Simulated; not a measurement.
# CF (quartet): one geometry, many settings at distance C1–F2 = 2.464 Å

Aim: run CF (quartet) at one geometry under a spread of methods and options, and see what each costs and gives.

Method: the settings change from run to run; program: unnamed code, Gaussian basis.

18 further runs of the same task are left out: 14 that didn't finish, 4 set aside as unsound or not needed.

## Step 1: What is computed

The geometry derives from a PBE0/def2-TZVP stationary point (not a proven minimum). One bond is set to the value named and the two fragments are kept rigid.

2 atoms, charge 0, spin multiplicity 4.

Atoms are counted from 1 here; the program's logs count them from 0.

No contacts short enough for the rule that draws bonds.

## Step 2: BCCD on ROHF/STO-3G

Input file in.yaml:

```yaml
crystal:
  periodic: [false, false, false]
  atoms:
    - {symbol: C, position_ang: [0.000000, 0.000000, 0.000000]}
    - {symbol: F, position_ang: [0.000000, 0.000000, 2.464000]}
basis:
  gaussian: {orbitals: STO-3G}
magnetization: {spin_polarized: false, initial_magnetization: 3}
correlation: {method: bccd, electrons: outside_noble_gas}
accuracy: high
scf: {omitted_lower_state_checks: [cluster_reference]}
```

Started as:

```sh
dft run in.yaml --threads 1 --pin off --events-out ev --progress --plain --max-ram 2393MiB
```

The program printed (excerpt; [...] marks lines left out):

```text
Functional definition: HF
  name "HF"
  cite "Fock, Z. Phys. 61, 126 (1930) doi:10.1007/BF01340294"
  parent pbe
[...]
143 factors; integrals over basis functions are off by at most 1.5e-8 eV
[...]
mean field -3678.63995884 eV, -135.1875250156 hartree, gradient 5.6e-9 eV, S^2 3.750000; 23 other end points of the search recorded, 0 dependent functions left out
2 core orbitals not correlated: weight in the atoms' cores, before any rotation towards them, 1.000 or more for the frozen orbitals, at most 0.000 for the correlated occupied ones
reference -3678.63995884 eV, -135.1875250156 hartree; 7, 4 occupied and 1, 4 virtual orbitals, 143 factors
second order -0.26676678 eV of doubles, -0.00024001 eV of singles
cycle   1  -0.40358726 eV  change   -1.4e-1 eV  update   3.9e-2
[...]
cycle  51  -0.54441835 eV  change   9.9e-10 eV  update   1.3e-9
Total energy: -3679.18437719 eV, -135.2075320209 hartree
Checks for a lower state left out: cluster_reference
```

Run time: 0.24 s. Hardware: 1 thread of Arm Neoverse V2, shared host.

From the report: correlation -0.5444 eV; largest double amplitude 0.13.

## Step 3: BCCD on UHF/6-31G

Input file in.yaml:

```yaml
crystal:
  periodic: [false, false, false]
  atoms:
    - {symbol: C, position_ang: [0.000000, 0.000000, 0.000000]}
    - {symbol: F, position_ang: [0.000000, 0.000000, 2.464000]}
basis:
  gaussian: {orbitals: 6-31G, point_charges: [{charge: -1.00, position_ang: [3.764, 0.422, 0.269]}]}
magnetization: {spin_polarized: true, initial_magnetization: 3}
correlation: {method: bccd, electrons: valence}
scf: {lower_state_search: full}
output: {forces: true}
```

Same command.

The program printed (excerpt; [...] marks lines left out):

```text
Functional definition: HF
  name "HF"
  cite "Fock, Z. Phys. 61, 126 (1930) doi:10.1007/BF01340294"
  parent pbe
[...]
204 factors; integrals over basis functions are off by at most 2.3e-4 eV
[...]
mean field -3729.00536566 eV, -137.0384195773 hartree, gradient 2.0e-6 eV, S^2 3.754343; 27 other end points of the search recorded, 0 dependent functions left out
determinant -3729.00536566 eV, -137.0384195773 hartree, with singles and doubles -3732.35326889 eV, -137.1614527518 hartree
determinant -3728.96992508 eV, -137.0371171601 hartree, with singles and doubles -3732.31671709 eV, -137.1601094981 hartree
determinant -3728.93278621 eV, -137.0357523318 hartree, with singles and doubles -3732.26400855 eV, -137.1581724949 hartree
determinant -3728.92593862 eV, -137.0355006874 hartree, with singles and doubles -3732.28506779 eV, -137.1589464078 hartree
[...]
determinant -3728.69727441 eV, -137.0270974328 hartree, with singles and doubles -3732.03271608 eV, -137.1496726532 hartree
2 core orbitals not correlated: weight in the atoms' cores, before any rotation towards them, 1.000 or more for the frozen orbitals, at most 0.000 for the correlated occupied ones
reference -3729.00536566 eV, -137.0384195773 hartree; 7, 4 occupied and 9, 12 virtual orbitals, 204 factors
second order -2.82126517 eV of doubles, -0.00000000 eV of singles
cycle   1  -3.34725926 eV  change    2.0e-3 eV  update   2.9e-3
[...]
cycle  69  -3.34541213 eV  change   7.1e-10 eV  update   1.7e-8
[...]
the multipliers restart with 30 DIIS vectors
Total energy: -3732.35077779 eV, -137.1613612056 hartree
Atom 0 at     0.000000     0.000000     0.000000 Å, force    -0.044366    -0.004974    -0.240969 eV/Å
Atom 1 at     0.000000     0.000000     2.464000 Å, force     0.049467     0.005546     0.208951 eV/Å
Dipole moment:     0.075124     0.008423     0.069951 e Å
```

Wall time 4.9 s (1 thread of Arm Neoverse V2, shared host).

From the report: ⟨S²⟩ of the determinant 3.754 (pure quartet: 3.75); correlation -3.3454 eV; largest double amplitude 0.11.

## Step 4: MRCISD+Q(relaxed)(5,4)/6-31G

Input file in.yaml:

```yaml
crystal:
  periodic: [false, false, false]
  atoms:
    - {symbol: C, position_ang: [0.000000, 0.000000, 0.000000]}
    - {symbol: F, position_ang: [0.000000, 0.000000, 2.464000]}
basis:
  gaussian: {orbitals: 6-31G}
magnetization: {spin_polarized: false, initial_magnetization: 3}
correlation: {method: fic_mrcisd_q_relaxed, electrons: outside_noble_gas, active_space: {window: {electrons: 5, orbitals: 4}}}
accuracy: high
```

Launched as before.

The program printed (excerpt; [...] marks lines left out):

```text
Functional definition: HF
  name "HF"
  cite "Fock, Z. Phys. 61, 126 (1930) doi:10.1007/BF01340294"
  parent pbe
[...]
334 factors; integrals over basis functions are off by at most 2.5e-9 eV
[...]
mean field -3728.95602575 eV, -137.0366063691 hartree, gradient 8.6e-9 eV, S^2 3.750000; 25 other end points of the search recorded, 0 dependent functions left out
reference -3728.95602575 eV, -137.0366063691 hartree; 9, 6 occupied and 9, 12 virtual orbitals, 334 factors
state -3728.95602575 eV, -137.0366063691 hartree
contracted CI cycle   1: correlation 0.00000000 eV, 0.0000000000 hartree, residual 1.79e1 eV
contracted CI cycle   2: correlation -3.09534354 eV, -0.1137517771 hartree, residual 3.01e0 eV
contracted CI cycle   3: correlation -3.24814086 eV, -0.1193669751 hartree, residual 8.44e-1 eV
contracted CI cycle   4: correlation -3.26200005 eV, -0.1198762909 hartree, residual 3.09e-1 eV
[...]
contracted CI cycle  10: correlation -3.26386453 eV, -0.1199448092 hartree, residual 4.62e-3 eV
contracted CI cycle  11: correlation -3.26386497 eV, -0.1199448253 hartree, residual 1.95e-3 eV
contracted CI cycle  12: correlation -3.26386508 eV, -0.1199448294 hartree, residual 1.30e-3 eV
contracted CI cycle  13: correlation -3.26386511 eV, -0.1199448306 hartree, residual 5.30e-4 eV
contracted CI cycle  14: correlation -3.26386512 eV, -0.1199448308 hartree, residual 1.83e-4 eV
contracted CI cycle  15: correlation -3.26386512 eV, -0.1199448308 hartree, residual 6.36e-5 eV
contracted CI cycle  16: correlation -3.26386512 eV, -0.1199448308 hartree, residual 2.11e-5 eV
contracted CI cycle  17: correlation -3.26386512 eV, -0.1199448308 hartree, residual 6.08e-6 eV
contracted CI cycle  18: correlation -3.26386512 eV, -0.1199448308 hartree, residual 1.92e-6 eV
state -3728.95602575 eV, -137.0366063691 hartree; corrected -3732.37579283 eV, -137.1622804913 hartree
WARN: 1 active orbitals are nearly empty or full. The corrections depend on them more than the energy does, and are more stable in an active space without them
Total energy: -3732.37579283 eV, -137.1622804913 hartree
```

Run time: 1.6 s. Hardware: 1 thread of Arm Neoverse V2, shared host.

From the report: 1 determinant; active occupations 2.00, 1.00, 1.00, 1.00. The report marks this result as in doubt.

## Step 5: CASSCF(5,4)/6-31G*

Input file in.yaml:

```yaml
crystal:
  periodic: [false, false, false]
  atoms:
    - {symbol: C, position_ang: [0.000000, 0.000000, 0.000000]}
    - {symbol: F, position_ang: [0.000000, 0.000000, 2.464000]}
basis:
  gaussian: {orbitals: "6-31G*"}
magnetization: {spin_polarized: false, initial_magnetization: 3}
correlation: {active_space: {window: {electrons: 5, orbitals: 4}}}
accuracy: high
```

Launched as before.

The program printed (excerpt; [...] marks lines left out):

```text
Functional definition: HF
  name "HF"
  cite "Fock, Z. Phys. 61, 126 (1930) doi:10.1007/BF01340294"
  parent pbe
[...]
480 factors; integrals over basis functions are off by at most 3.2e-9 eV
[...]
mean field -3729.01528019 eV, -137.0387839295 hartree, gradient 2.8e-8 eV, S^2 3.750000; 25 other end points of the search recorded, 0 dependent functions left out
reference -3729.01528019 eV, -137.0387839295 hartree; 9, 6 occupied and 21, 24 virtual orbitals, 480 factors
state -3729.01528019 eV, -137.0387839295 hartree
Total energy: -3729.01528019 eV, -137.0387839295 hartree
```

Wall time 3.9 s (1 thread of Arm Neoverse V2, shared host).

From the report: 4 determinants; active occupations 2.00, 1.00, 1.00, 1.00. With so small a space the active step adds no correlation: the energy is the mean field's.

## Step 6: CCSDT(Q)/B on UHF/6-31G

Input file in.yaml:

```yaml
crystal:
  periodic: [false, false, false]
  atoms:
    - {symbol: C, position_ang: [0.000000, 0.000000, 0.000000]}
    - {symbol: F, position_ang: [0.000000, 0.000000, 2.464000]}
basis:
  gaussian: {orbitals: 6-31G, fitting: {mean_field: def2-universal-jkfit}}
magnetization: {spin_polarized: true, initial_magnetization: 3}
correlation: {method: ccsdt_q_b, electrons: all}
```

Same command.

The program printed (excerpt; [...] marks lines left out):

```text
Functional definition: HF
  name "HF"
  cite "Fock, Z. Phys. 61, 126 (1930) doi:10.1007/BF01340294"
  parent pbe
[...]
152 factors; integrals over basis functions are off by at most 4.0e-3 eV
[...]
mean field -3728.99962975 eV, -137.0382087866 hartree, gradient 9.5e-7 eV, S^2 3.754098; 24 other end points of the search recorded, 0 dependent functions left out
determinant -3728.99962975 eV, -137.0382087866 hartree, with singles and doubles -3732.40088275 eV, -137.1632025287 hartree
determinant -3728.93799116 eV, -137.0359436101 hartree, with singles and doubles -3732.34781644 eV, -137.1612523781 hartree
determinant -3728.79183182 eV, -137.0305723534 hartree, with singles and doubles -3732.17828645 eV, -137.1550222659 hartree
determinant -3728.74337599 eV, -137.0287916345 hartree, with singles and doubles -3732.13095436 eV, -137.1532828434 hartree
[...]
determinant -3728.99962975 eV, -137.0382087866 hartree, with singles and doubles -3732.40197256 eV, -137.1632425787 hartree
determinant -3728.93799116 eV, -137.0359436101 hartree, with singles and doubles -3732.35131933 eV, -137.1613811069 hartree
determinant -3728.79183182 eV, -137.0305723534 hartree, with singles and doubles -3732.17921599 eV, -137.1550564256 hartree
determinant -3728.74337599 eV, -137.0287916345 hartree, with singles and doubles -3732.13108597 eV, -137.1532876800 hartree
determinant -3728.72532868 eV, -137.0281284080 hartree, with singles and doubles -3732.11330739 eV, -137.1526343295 hartree
reference -3728.99962975 eV, -137.0382087866 hartree; 9, 6 occupied and 9, 12 virtual orbitals, 152 factors
second order -2.87999780 eV of doubles, -0.00000000 eV of singles
cycle   1  -3.19752734 eV  change   -3.2e-1 eV  update   4.9e-2
[...]
cycle  58  -3.43841896 eV  change   -6.0e-7 eV  update   1.4e-6
perturbative correction -0.00227550 eV, -0.0000836232 hartree
Total energy: -3732.44032421 eV, -137.1646519757 hartree
```

Run time: 7 s. Hardware: 1 thread of Arm Neoverse V2, shared host.

From the report: ⟨S²⟩ of the determinant 3.754 (pure quartet: 3.75); correlation -3.4407 eV; T1 0.005; largest double amplitude 0.12.

## Step 7: NEVPT4(SD)(9,8)/6-31G

Input file in.yaml:

```yaml
crystal:
  periodic: [false, false, false]
  atoms:
    - {symbol: C, position_ang: [0.000000, 0.000000, 0.000000]}
    - {symbol: F, position_ang: [0.000000, 0.000000, 2.464000]}
basis:
  gaussian: {orbitals: 6-31G}
magnetization: {spin_polarized: false, initial_magnetization: 3}
hamiltonian: {pseudopotentials: {relativity: scalar}}
correlation: {method: fic_nevpt4_sd, electrons: all, active_space: {window: {electrons: 9, orbitals: 8}}}
```

Launched as before.

The program printed (excerpt; [...] marks lines left out):

```text
Functional definition: HF
  name "HF"
  cite "Fock, Z. Phys. 61, 126 (1930) doi:10.1007/BF01340294"
  parent pbe
[...]
204 factors; integrals over basis functions are off by at most 2.3e-4 eV
[...]
mean field -3731.55960322 eV, -137.1322860765 hartree, gradient 7.4e-7 eV, S^2 3.750000; 25 other end points of the search recorded, 0 dependent functions left out
reference -3731.55960322 eV, -137.1322860765 hartree; 9, 6 occupied and 9, 12 virtual orbitals, 204 factors
state -3732.39002449 eV, -137.1628034950 hartree
state -3732.39002449 eV, -137.1628034950 hartree; corrected -3734.97309214 eV, -137.2577294805 hartree
state -3732.18168199 eV, -137.1551470494 hartree
state -3732.18168199 eV, -137.1551470494 hartree; corrected -3734.97492385 eV, -137.2577967944 hartree
state -3732.18168199 eV, -137.1551470494 hartree; corrected -3734.97492385 eV, -137.2577967944 hartree
the orbitals are reached from a further start. From the first start the search ends at -3732.38972001 eV, -137.1627923057 hartree
WARN: 1 active orbitals are nearly empty or full. The corrections depend on them more than the energy does, and are more stable in an active space without them
WARN: the results are in doubt because another end's mean lies 0.208 eV lower, and its corrected mean 0.002 eV higher
Total energy: -3734.97492385 eV, -137.2577967944 hartree
Relativity: scalar
In doubt: another end's mean lies 0.208 eV lower, and its corrected mean 0.002 eV higher
```

Run time: 22 s. Hardware: 1 thread of Arm Neoverse V2, shared host; peak memory 0.26 GiB.

From the report: 1,568 determinants; active occupations 2.00, 2.00, 1.95, 1.00, 1.00, 1.00, 0.04, 0.00. Mind the lines of doubt at the end of the log.

## Step 8: All runs side by side

Where basis and cores are those of an earlier FCI/6-31G run (-3732.3913 eV), and the state is the same kind, the miss against it is given. † marks a result that the program doubts.

| level | correlated | functions | energy (eV) | from FCI (meV) | time |
| --- | --- | --- | --- | --- | --- |
| BCCD on ROHF/STO-3G | outside noble gas | 10 | -3679.1844 |  | 0.24 s |
| BCCD on UHF/6-31G (beside a point charge) | valence | 18 | -3732.3508 |  | 4.9 s |
| MRCISD+Q(relaxed)(5,4)/6-31G † | outside noble gas | 18 | -3732.3758 | 15.5 | 1.6 s |
| CASSCF(5,4)/6-31G* |  | 30 | -3729.0153 |  | 3.9 s |
| CCSDT(Q)/B on UHF/6-31G | all | 18 | -3732.4403 |  | 7 s |
| NEVPT4(SD)(9,8)/6-31G (relativity set) † | all | 18 | -3734.9749 |  | 22 s |

## Step 9: Summary of results

| quantity | value |
| --- | --- |
| runs | 6 |
| quickest | BCCD on ROHF/STO-3G, 0.24 s |
| slowest | NEVPT4(SD)(9,8)/6-31G (relativity set) †, 22 s |

In words: Total energies in different bases, with other cores or another treatment of relativity can't be set against each other. NEVPT4(SD)(9,8)/6-31G (relativity set) † took 92 times as long as BCCD on ROHF/STO-3G; the jobs differ in more than the method.
